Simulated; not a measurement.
**BSiH (singlet): RKS PBE0, RPA-PBE over a scan of the distance Si1–B2, cc-pVDZ**

Aim: run BSiH (singlet) with these functionals over a scan of the distance Si1–B2, and hold them against the top wave-function level at the same points.

The runs use an electronic-structure code, Gaussian basis; cc-pVDZ, all electrons in the functionals, frozen cores in the correlation of double hybrids and RPA.

To be run: RKS PBE0, RPA-PBE, at 1.613 Å; 1.821 Å; 2.039 Å; 2.260 Å; 2.468 Å; 2.857 Å; 3.283 Å; 3.682 Å; 4.531 Å; 5.519 Å; 6.788 Å.

18 further runs of the same task are left out: 2 for a mislabelled method, 13 that didn't finish, 3 set aside as unsound or not needed.

### 1 The system

The geometry derives from a PBE0/def2-TZVP stationary point (not a proven minimum). One bond is set to the value named and the two fragments are kept rigid.

3 atoms, charge 0, spin multiplicity 1.

Atoms are counted from 1 here; the program's logs count them from 0.

Bond lengths: Si1–H3 1.516 Å.

No dispersion term is added.

The geometry shown and the zero of energy belong to the point 3.682 Å. The yardstick, UCCSDT(Q), and other wave-function levels (R restricted, U unrestricted, valence and pair active spaces) come from earlier runs.

### 2 RKS PBE0, 1.613 Å

File in.yaml:

```yaml
crystal:
  periodic: [false, false, false]
  atoms:
    - {symbol: Si, position_ang: [0.000000, 0.000000, 0.032378]}
    - {symbol: B, position_ang: [0.000000, 0.000000, -1.580622]}
    - {symbol: H, position_ang: [0.000000, 0.000000, 1.548243]}
basis:
  gaussian: {orbitals: cc-pVDZ}
hamiltonian: {xc: {name: PBE0}}
```

Launch:

```
$ dft run in.yaml --threads 1 --pin off --events-out ev --progress --plain --max-ram 2393MiB
```

What it wrote:

```text
Functional definition: PBE0
  name "PBE0"
  cite "Adamo & Barone, J. Chem. Phys. 110, 6158 (1999) doi:10.1063/1.478522"
  cite "Perdew, Burke & Ernzerhof, Phys. Rev. Lett. 77, 3865 (1996) doi:10.1103/PhysRevLett.77.3865"
  parent pbe
  parameter a = 0.25
  parameter kappa = 0.804
  parameter beta = 0.06672455060314922
  exchange = (1 - a)*pbe_x(kappa = kappa, mu = beta*pi^2/3) + a*exact_x
  correlation = pbe_c(beta = beta)
360 factors; integrals over basis functions are off by at most 1.2e-3 eV
mean field evaluation 1: about -8555.7017 eV, gradient 1.9e1 eV
mean field evaluation 2: about -8554.7274 eV, gradient 2.4e1 eV
mean field evaluation 4: about -8557.1887 eV, gradient 7.2e-1 eV
mean field evaluation 8: about -8557.1911 eV, gradient 5.2e-3 eV
mean field evaluation 16: about -8557.2053 eV, gradient 2.3e0 eV
mean field evaluation 32: about -8557.1912 eV, gradient 1.0e-2 eV
mean field -8557.26213934 eV, -314.4735833000 hartree, gradient 6.5e-6 eV, S^2 0.000000; 9 other end points of the search recorded, 0 dependent functions left out
reference -8557.26215880 eV, -314.4735840154 hartree; 10, 10 occupied and 27, 27 virtual orbitals, 360 factors
Total energy: -8557.26215880 eV, -314.4735840154 hartree
```

It took 1.5 s on 1 thread of Arm Neoverse V1, shared host.

### 3 RKS PBE0, 1.821 Å

File in.yaml:

```yaml
crystal:
  periodic: [false, false, false]
  atoms:
    - {symbol: Si, position_ang: [0.000000, 0.000000, 0.101712]}
    - {symbol: B, position_ang: [0.000000, 0.000000, -1.719288]}
    - {symbol: H, position_ang: [0.000000, 0.000000, 1.617577]}
basis:
  gaussian: {orbitals: cc-pVDZ}
hamiltonian: {xc: {name: PBE0}}
```

Same command.

What it wrote, shortened:

```text
Functional definition: PBE0
  name "PBE0"
  cite "Adamo & Barone, J. Chem. Phys. 110, 6158 (1999) doi:10.1063/1.478522"
  cite "Perdew, Burke & Ernzerhof, Phys. Rev. Lett. 77, 3865 (1996) doi:10.1103/PhysRevLett.77.3865"
  parent pbe
[...]
360 factors; integrals over basis functions are off by at most 1.2e-3 eV
[...]
mean field -8558.14114103 eV, -314.5058860166 hartree, gradient 5.7e-6 eV, S^2 0.000000; 5 other end points of the search recorded, 0 dependent functions left out
reference -8558.14116082 eV, -314.5058867438 hartree; 10, 10 occupied and 27, 27 virtual orbitals, 360 factors
Total energy: -8558.14116082 eV, -314.5058867438 hartree
```

It took 1.4 s on 1 thread of Arm Neoverse V1, shared host.

### 4 RKS PBE0, 2.039 Å

File in.yaml:

```yaml
crystal:
  periodic: [false, false, false]
  atoms:
    - {symbol: Si, position_ang: [0.000000, 0.000000, 0.174230]}
    - {symbol: B, position_ang: [0.000000, 0.000000, -1.864326]}
    - {symbol: H, position_ang: [0.000000, 0.000000, 1.690095]}
basis:
  gaussian: {orbitals: cc-pVDZ}
hamiltonian: {xc: {name: PBE0}}
```

Launched as before.

What it wrote:

```text
Functional definition: PBE0
  name "PBE0"
  cite "Adamo & Barone, J. Chem. Phys. 110, 6158 (1999) doi:10.1063/1.478522"
  cite "Perdew, Burke & Ernzerhof, Phys. Rev. Lett. 77, 3865 (1996) doi:10.1103/PhysRevLett.77.3865"
  parent pbe
  parameter a = 0.25
  parameter kappa = 0.804
  parameter beta = 0.06672455060314922
  exchange = (1 - a)*pbe_x(kappa = kappa, mu = beta*pi^2/3) + a*exact_x
  correlation = pbe_c(beta = beta)
360 factors; integrals over basis functions are off by at most 1.3e-3 eV
mean field evaluation 1: about -8558.0315 eV, gradient 1.0e1 eV
mean field evaluation 2: about -8556.8455 eV, gradient 1.8e1 eV
mean field evaluation 4: about -8558.5557 eV, gradient 2.2e-1 eV
mean field evaluation 8: about -8558.5551 eV, gradient 3.4e-2 eV
mean field evaluation 16: about -8558.5563 eV, gradient 4.0e-2 eV
mean field -8558.55505842 eV, -314.5210971998 hartree, gradient 4.7e-5 eV, S^2 0.000000; 1 other end points of the search recorded, 0 dependent functions left out
reference -8558.55507866 eV, -314.5210979437 hartree; 10, 10 occupied and 27, 27 virtual orbitals, 360 factors
Total energy: -8558.55507866 eV, -314.5210979437 hartree
```

Wall time 0.63 s (1 thread of Arm Neoverse V1, shared host).

### 5 RKS PBE0, 2.260 Å

File in.yaml:

```yaml
crystal:
  periodic: [false, false, false]
  atoms:
    - {symbol: Si, position_ang: [0.000000, 0.000000, 0.248045]}
    - {symbol: B, position_ang: [0.000000, 0.000000, -2.011955]}
    - {symbol: H, position_ang: [0.000000, 0.000000, 1.763910]}
basis:
  gaussian: {orbitals: cc-pVDZ}
hamiltonian: {xc: {name: PBE0}}
```

The command is unchanged.

What it wrote:

```text
Functional definition: PBE0
  name "PBE0"
  cite "Adamo & Barone, J. Chem. Phys. 110, 6158 (1999) doi:10.1063/1.478522"
  cite "Perdew, Burke & Ernzerhof, Phys. Rev. Lett. 77, 3865 (1996) doi:10.1103/PhysRevLett.77.3865"
  parent pbe
  parameter a = 0.25
  parameter kappa = 0.804
  parameter beta = 0.06672455060314922
  exchange = (1 - a)*pbe_x(kappa = kappa, mu = beta*pi^2/3) + a*exact_x
  correlation = pbe_c(beta = beta)
360 factors; integrals over basis functions are off by at most 1.3e-3 eV
mean field evaluation 1: about -8558.2511 eV, gradient 5.0e0 eV
mean field evaluation 2: about -8558.2943 eV, gradient 3.9e0 eV
mean field evaluation 4: about -8558.3732 eV, gradient 2.3e-1 eV
mean field evaluation 8: about -8558.3713 eV, gradient 2.3e-2 eV
mean field evaluation 16: about -8558.3724 eV, gradient 3.8e-2 eV
mean field -8558.37130630 eV, -314.5143444341 hartree, gradient 3.1e-5 eV, S^2 0.000000; 1 other end points of the search recorded, 0 dependent functions left out
reference -8558.37132702 eV, -314.5143451954 hartree; 10, 10 occupied and 27, 27 virtual orbitals, 360 factors
Total energy: -8558.37132702 eV, -314.5143451954 hartree
```

Run time: 0.66 s. Hardware: 1 thread of Arm Neoverse V1, shared host.

### 6 RKS PBE0, 2.468 Å

File in.yaml:

```yaml
crystal:
  periodic: [false, false, false]
  atoms:
    - {symbol: Si, position_ang: [0.000000, 0.000000, 0.317378]}
    - {symbol: B, position_ang: [0.000000, 0.000000, -2.150622]}
    - {symbol: H, position_ang: [0.000000, 0.000000, 1.833243]}
basis:
  gaussian: {orbitals: cc-pVDZ}
hamiltonian: {xc: {name: PBE0}}
```

Launched as before.

What it wrote:

```text
Functional definition: PBE0
  name "PBE0"
  cite "Adamo & Barone, J. Chem. Phys. 110, 6158 (1999) doi:10.1063/1.478522"
  cite "Perdew, Burke & Ernzerhof, Phys. Rev. Lett. 77, 3865 (1996) doi:10.1103/PhysRevLett.77.3865"
  parent pbe
  parameter a = 0.25
  parameter kappa = 0.804
  parameter beta = 0.06672455060314922
  exchange = (1 - a)*pbe_x(kappa = kappa, mu = beta*pi^2/3) + a*exact_x
  correlation = pbe_c(beta = beta)
360 factors; integrals over basis functions are off by at most 1.4e-3 eV
mean field evaluation 1: about -8557.7506 eV, gradient 6.7e0 eV
mean field evaluation 2: about -8556.2898 eV, gradient 1.8e1 eV
mean field evaluation 4: about -8557.9922 eV, gradient 2.7e-1 eV
mean field evaluation 8: about -8557.9910 eV, gradient 2.1e-2 eV
mean field evaluation 16: about -8557.9924 eV, gradient 4.3e-2 eV
mean field -8557.99105120 eV, -314.5003703170 hartree, gradient 3.4e-5 eV, S^2 0.000000; 2 other end points of the search recorded, 0 dependent functions left out
reference -8557.99107228 eV, -314.5003710917 hartree; 10, 10 occupied and 27, 27 virtual orbitals, 360 factors
Total energy: -8557.99107228 eV, -314.5003710917 hartree
```

Wall time 0.63 s (1 thread of Arm Neoverse V1, shared host).

### 7 RKS PBE0, 2.857 Å

File in.yaml:

```yaml
crystal:
  periodic: [false, false, false]
  atoms:
    - {symbol: Si, position_ang: [0.000000, 0.000000, -0.447045]}
    - {symbol: B, position_ang: [0.000000, 0.000000, 2.409955]}
    - {symbol: H, position_ang: [0.000000, 0.000000, -1.962910]}
basis:
  gaussian: {orbitals: cc-pVDZ}
hamiltonian: {xc: {name: PBE0}}
```

Launched as before.

What it wrote:

```text
Functional definition: PBE0
  name "PBE0"
  cite "Adamo & Barone, J. Chem. Phys. 110, 6158 (1999) doi:10.1063/1.478522"
  cite "Perdew, Burke & Ernzerhof, Phys. Rev. Lett. 77, 3865 (1996) doi:10.1103/PhysRevLett.77.3865"
  parent pbe
  parameter a = 0.25
  parameter kappa = 0.804
  parameter beta = 0.06672455060314922
  exchange = (1 - a)*pbe_x(kappa = kappa, mu = beta*pi^2/3) + a*exact_x
  correlation = pbe_c(beta = beta)
362 factors; integrals over basis functions are off by at most 1.4e-3 eV
mean field evaluation 1: about -8555.6907 eV, gradient 1.4e1 eV
mean field evaluation 2: about -8531.7318 eV, gradient 6.6e1 eV
mean field evaluation 4: about -8556.9346 eV, gradient 7.0e0 eV
mean field evaluation 8: about -8557.2195 eV, gradient 5.0e-2 eV
mean field evaluation 16: about -8557.2195 eV, gradient 4.4e-6 eV
mean field -8557.21947384 eV, -314.4720153719 hartree, gradient 3.9e-5 eV, S^2 0.000000; 2 other end points of the search recorded, 0 dependent functions left out
reference -8557.21949544 eV, -314.4720161656 hartree; 10, 10 occupied and 27, 27 virtual orbitals, 362 factors
Total energy: -8557.21949544 eV, -314.4720161656 hartree
```

Run time: 0.69 s. Hardware: 1 thread of Arm Neoverse V1, shared host.

### 8 RKS PBE0, 3.283 Å

File in.yaml:

```yaml
crystal:
  periodic: [false, false, false]
  atoms:
    - {symbol: Si, position_ang: [0.000000, 0.000000, 0.589045]}
    - {symbol: B, position_ang: [0.000000, 0.000000, -2.693955]}
    - {symbol: H, position_ang: [0.000000, 0.000000, 2.104910]}
basis:
  gaussian: {orbitals: cc-pVDZ}
hamiltonian: {xc: {name: PBE0}}
```

Launched as before.

What it wrote:

```text
Functional definition: PBE0
  name "PBE0"
  cite "Adamo & Barone, J. Chem. Phys. 110, 6158 (1999) doi:10.1063/1.478522"
  cite "Perdew, Burke & Ernzerhof, Phys. Rev. Lett. 77, 3865 (1996) doi:10.1103/PhysRevLett.77.3865"
  parent pbe
  parameter a = 0.25
  parameter kappa = 0.804
  parameter beta = 0.06672455060314922
  exchange = (1 - a)*pbe_x(kappa = kappa, mu = beta*pi^2/3) + a*exact_x
  correlation = pbe_c(beta = beta)
362 factors; integrals over basis functions are off by at most 1.4e-3 eV
mean field evaluation 1: about -8553.2067 eV, gradient 1.7e1 eV
mean field evaluation 2: about -8469.4403 eV, gradient 1.1e2 eV
mean field evaluation 4: about -8546.4083 eV, gradient 3.8e1 eV
mean field evaluation 8: about -8556.5838 eV, gradient 3.9e-1 eV
mean field evaluation 16: about -8556.5867 eV, gradient 2.2e-2 eV
mean field -8556.58537340 eV, -314.4487126107 hartree, gradient 2.2e-5 eV, S^2 0.000000; 3 other end points of the search recorded, 0 dependent functions left out
reference -8556.58539556 eV, -314.4487134248 hartree; 10, 10 occupied and 27, 27 virtual orbitals, 362 factors
Total energy: -8556.58539556 eV, -314.4487134248 hartree
```

Wall time 0.84 s (1 thread of Arm Neoverse V1, shared host).

### 9 RKS PBE0, 3.682 Å

File in.yaml:

```yaml
crystal:
  periodic: [false, false, false]
  atoms:
    - {symbol: Si, position_ang: [0.000000, 0.000000, 0.722045]}
    - {symbol: B, position_ang: [0.000000, 0.000000, -2.959955]}
    - {symbol: H, position_ang: [0.000000, 0.000000, 2.237910]}
basis:
  gaussian: {orbitals: cc-pVDZ}
hamiltonian: {xc: {name: PBE0}}
```

The command is unchanged.

What it wrote, shortened:

```text
Functional definition: PBE0
  name "PBE0"
  cite "Adamo & Barone, J. Chem. Phys. 110, 6158 (1999) doi:10.1063/1.478522"
  cite "Perdew, Burke & Ernzerhof, Phys. Rev. Lett. 77, 3865 (1996) doi:10.1103/PhysRevLett.77.3865"
  parent pbe
[...]
362 factors; integrals over basis functions are off by at most 1.4e-3 eV
[...]
mean field -8556.20974761 eV, -314.4349086174 hartree, gradient 6.0e-6 eV, S^2 0.000000; 3 other end points of the search recorded, 0 dependent functions left out
reference -8556.20977060 eV, -314.4349094623 hartree; 10, 10 occupied and 27, 27 virtual orbitals, 362 factors
Total energy: -8556.20977060 eV, -314.4349094623 hartree
```

It took 0.81 s on 1 thread of Arm Neoverse V1, shared host.

### 10 RKS PBE0, 4.531 Å

File in.yaml:

```yaml
crystal:
  periodic: [false, false, false]
  atoms:
    - {symbol: Si, position_ang: [0.000000, 0.000000, 1.005045]}
    - {symbol: B, position_ang: [0.000000, 0.000000, -3.525955]}
    - {symbol: H, position_ang: [0.000000, 0.000000, 2.520910]}
basis:
  gaussian: {orbitals: cc-pVDZ}
hamiltonian: {xc: {name: PBE0}}
```

The command is unchanged.

What it wrote, shortened:

```text
Functional definition: PBE0
  name "PBE0"
  cite "Adamo & Barone, J. Chem. Phys. 110, 6158 (1999) doi:10.1063/1.478522"
  cite "Perdew, Burke & Ernzerhof, Phys. Rev. Lett. 77, 3865 (1996) doi:10.1103/PhysRevLett.77.3865"
  parent pbe
[...]
362 factors; integrals over basis functions are off by at most 1.4e-3 eV
[...]
mean field -8555.80673752 eV, -314.4200982697 hartree, gradient 4.2e-6 eV, S^2 0.000000; 2 other end points of the search recorded, 0 dependent functions left out
reference -8555.80676253 eV, -314.4200991888 hartree; 10, 10 occupied and 27, 27 virtual orbitals, 362 factors
Total energy: -8555.80676253 eV, -314.4200991888 hartree
```

It took 0.69 s on 1 thread of Arm Neoverse V1, shared host.

From 3.682 Å: +403.0 meV.

### 11 RKS PBE0, 5.519 Å

File in.yaml:

```yaml
crystal:
  periodic: [false, false, false]
  atoms:
    - {symbol: Si, position_ang: [0.000000, 0.000000, 1.334378]}
    - {symbol: B, position_ang: [0.000000, 0.000000, -4.184622]}
    - {symbol: H, position_ang: [0.000000, 0.000000, 2.850243]}
basis:
  gaussian: {orbitals: cc-pVDZ}
hamiltonian: {xc: {name: PBE0}}
```

Launched as before.

What it wrote, shortened:

```text
Functional definition: PBE0
  name "PBE0"
  cite "Adamo & Barone, J. Chem. Phys. 110, 6158 (1999) doi:10.1063/1.478522"
  cite "Perdew, Burke & Ernzerhof, Phys. Rev. Lett. 77, 3865 (1996) doi:10.1103/PhysRevLett.77.3865"
  parent pbe
[...]
362 factors; integrals over basis functions are off by at most 1.4e-3 eV
[...]
mean field -8555.62729789 eV, -314.4135039851 hartree, gradient 5.6e-6 eV, S^2 0.000000; 2 other end points of the search recorded, 0 dependent functions left out
reference -8555.62732481 eV, -314.4135049743 hartree; 10, 10 occupied and 27, 27 virtual orbitals, 362 factors
Total energy: -8555.62732481 eV, -314.4135049743 hartree
```

It took 0.84 s on 1 thread of Arm Neoverse V1, shared host.

From 3.682 Å: +582.4 meV.

### 12 RKS PBE0, 6.788 Å

File in.yaml:

```yaml
crystal:
  periodic: [false, false, false]
  atoms:
    - {symbol: Si, position_ang: [0.000000, 0.000000, -1.757378]}
    - {symbol: B, position_ang: [0.000000, 0.000000, 5.030622]}
    - {symbol: H, position_ang: [0.000000, 0.000000, -3.273243]}
basis:
  gaussian: {orbitals: cc-pVDZ}
hamiltonian: {xc: {name: PBE0}}
```

Same command.

What it wrote, shortened:

```text
Functional definition: PBE0
  name "PBE0"
  cite "Adamo & Barone, J. Chem. Phys. 110, 6158 (1999) doi:10.1063/1.478522"
  cite "Perdew, Burke & Ernzerhof, Phys. Rev. Lett. 77, 3865 (1996) doi:10.1103/PhysRevLett.77.3865"
  parent pbe
[...]
362 factors; integrals over basis functions are off by at most 1.4e-3 eV
[...]
mean field -8555.53549392 eV, -314.4101302513 hartree, gradient 7.5e-6 eV, S^2 0.000000; 2 other end points of the search recorded, 0 dependent functions left out
reference -8555.53552295 eV, -314.4101313180 hartree; 10, 10 occupied and 27, 27 virtual orbitals, 362 factors
Total energy: -8555.53552295 eV, -314.4101313180 hartree
```

Wall time 0.97 s (1 thread of Arm Neoverse V1, shared host).

From 3.682 Å: +674.2 meV.

### 13 RPA-PBE, 1.613 Å

File in.yaml:

```yaml
crystal:
  periodic: [false, false, false]
  atoms:
    - {symbol: Si, position_ang: [0.000000, 0.000000, 0.032378]}
    - {symbol: B, position_ang: [0.000000, 0.000000, -1.580622]}
    - {symbol: H, position_ang: [0.000000, 0.000000, 1.548243]}
basis:
  gaussian: {orbitals: cc-pVDZ}
magnetization: {spin_polarized: true, initial_magnetization: 0}
hamiltonian: {xc: {name: PBE}}
correlation: {method: rpa, electrons: outside_noble_gas}
```

Same command.

What it wrote, shortened:

```text
Functional definition: PBE
  name "PBE"
  cite "Perdew, Burke & Ernzerhof, Phys. Rev. Lett. 77, 3865 (1996) doi:10.1103/PhysRevLett.77.3865"
  parent pbe
[...]
360 factors; integrals over basis functions are off by at most 1.2e-3 eV
[...]
mean field -8557.66311645 eV, -314.4883189373 hartree, gradient 1.5e-6 eV, S^2 1.022007; 16 other end points of the search recorded, 0 dependent functions left out
6 core orbitals not correlated: weight in the atoms' cores, before any rotation towards them, 1.000 or more for the frozen orbitals, at most 0.000 for the correlated occupied ones
reference -8542.70552993 eV, -313.9386377711 hartree; 4, 4 occupied and 27, 27 virtual orbitals, 360 factors
Total energy: -8550.22447273 eV, -314.2149538224 hartree
```

Wall time 9 s (1 thread of Arm Neoverse V1, shared host).

From the report: ⟨S²⟩ of the determinant 1.022 (pure singlet: 0.00). The determinant is far from a pure spin state, so its energy mixes those of several spin states (harmless only where they are near-degenerate, as at dissociation).

### 14 RPA-PBE, 1.821 Å

File in.yaml:

```yaml
crystal:
  periodic: [false, false, false]
  atoms:
    - {symbol: Si, position_ang: [0.000000, 0.000000, 0.101712]}
    - {symbol: B, position_ang: [0.000000, 0.000000, -1.719288]}
    - {symbol: H, position_ang: [0.000000, 0.000000, 1.617577]}
basis:
  gaussian: {orbitals: cc-pVDZ}
magnetization: {spin_polarized: true, initial_magnetization: 0}
hamiltonian: {xc: {name: PBE}}
correlation: {method: rpa, electrons: outside_noble_gas}
```

Same command.

What it wrote, shortened:

```text
Functional definition: PBE
  name "PBE"
  cite "Perdew, Burke & Ernzerhof, Phys. Rev. Lett. 77, 3865 (1996) doi:10.1103/PhysRevLett.77.3865"
  parent pbe
[...]
360 factors; integrals over basis functions are off by at most 1.2e-3 eV
[...]
mean field -8558.26588181 eV, -314.5104701554 hartree, gradient 1.3e-6 eV, S^2 1.030643; 20 other end points of the search recorded, 0 dependent functions left out
6 core orbitals not correlated: weight in the atoms' cores, before any rotation towards them, 1.000 or more for the frozen orbitals, at most 0.000 for the correlated occupied ones
reference -8542.90436250 eV, -313.9459447335 hartree; 4, 4 occupied and 27, 27 virtual orbitals, 360 factors
Total energy: -8551.03553521 eV, -314.2447598188 hartree
```

It took 15 s on 1 thread of Arm Neoverse V1, shared host.

From the report: ⟨S²⟩ of the determinant 1.031 (pure singlet: 0.00). The determinant is far from a pure spin state, so its energy mixes those of several spin states (harmless only where they are near-degenerate, as at dissociation).

### 15 RPA-PBE, 2.039 Å

File in.yaml:

```yaml
crystal:
  periodic: [false, false, false]
  atoms:
    - {symbol: Si, position_ang: [0.000000, 0.000000, 0.174230]}
    - {symbol: B, position_ang: [0.000000, 0.000000, -1.864326]}
    - {symbol: H, position_ang: [0.000000, 0.000000, 1.690095]}
basis:
  gaussian: {orbitals: cc-pVDZ}
magnetization: {spin_polarized: true, initial_magnetization: 0}
hamiltonian: {xc: {name: PBE}}
correlation: {method: rpa, electrons: outside_noble_gas}
```

Launched as before.

What it wrote, shortened:

```text
Functional definition: PBE
  name "PBE"
  cite "Perdew, Burke & Ernzerhof, Phys. Rev. Lett. 77, 3865 (1996) doi:10.1103/PhysRevLett.77.3865"
  parent pbe
[...]
360 factors; integrals over basis functions are off by at most 1.3e-3 eV
[...]
mean field -8558.59458052 eV, -314.5225496105 hartree, gradient 1.1e-6 eV, S^2 1.006652; 17 other end points of the search recorded, 0 dependent functions left out
6 core orbitals not correlated: weight in the atoms' cores, before any rotation towards them, 1.000 or more for the frozen orbitals, at most 0.000 for the correlated occupied ones
reference -8543.23215949 eV, -313.9579910505 hartree; 4, 4 occupied and 27, 27 virtual orbitals, 360 factors
Total energy: -8551.51491667 eV, -314.2623767625 hartree
```

It took 8 s on 1 thread of Arm Neoverse V1, shared host.

From the report: ⟨S²⟩ of the determinant 1.007 (pure singlet: 0.00). The determinant is far from a pure spin state, so its energy mixes those of several spin states (harmless only where they are near-degenerate, as at dissociation).

### 16 RPA-PBE, 2.260 Å

File in.yaml:

```yaml
crystal:
  periodic: [false, false, false]
  atoms:
    - {symbol: Si, position_ang: [0.000000, 0.000000, 0.248045]}
    - {symbol: B, position_ang: [0.000000, 0.000000, -2.011955]}
    - {symbol: H, position_ang: [0.000000, 0.000000, 1.763910]}
basis:
  gaussian: {orbitals: cc-pVDZ}
magnetization: {spin_polarized: true, initial_magnetization: 0}
hamiltonian: {xc: {name: PBE}}
correlation: {method: rpa, electrons: outside_noble_gas}
```

The command is unchanged.

What it wrote, shortened:

```text
Functional definition: PBE
  name "PBE"
  cite "Perdew, Burke & Ernzerhof, Phys. Rev. Lett. 77, 3865 (1996) doi:10.1103/PhysRevLett.77.3865"
  parent pbe
[...]
360 factors; integrals over basis functions are off by at most 1.3e-3 eV
[...]
mean field -8558.41253602 eV, -314.5158595985 hartree, gradient 9.1e-7 eV, S^2 1.006515; 12 other end points of the search recorded, 0 dependent functions left out
6 core orbitals not correlated: weight in the atoms' cores, before any rotation towards them, 1.000 or more for the frozen orbitals, at most 0.000 for the correlated occupied ones
reference -8542.96063512 eV, -313.9480127139 hartree; 4, 4 occupied and 27, 27 virtual orbitals, 360 factors
Total energy: -8551.40194723 eV, -314.2582252122 hartree
```

Run time: 8 s. Hardware: 1 thread of Arm Neoverse V1, shared host.

From the report: ⟨S²⟩ of the determinant 1.007 (pure singlet: 0.00). The determinant is far from a pure spin state, so its energy mixes those of several spin states (harmless only where they are near-degenerate, as at dissociation).

(Part 1 of 2 ends here.)
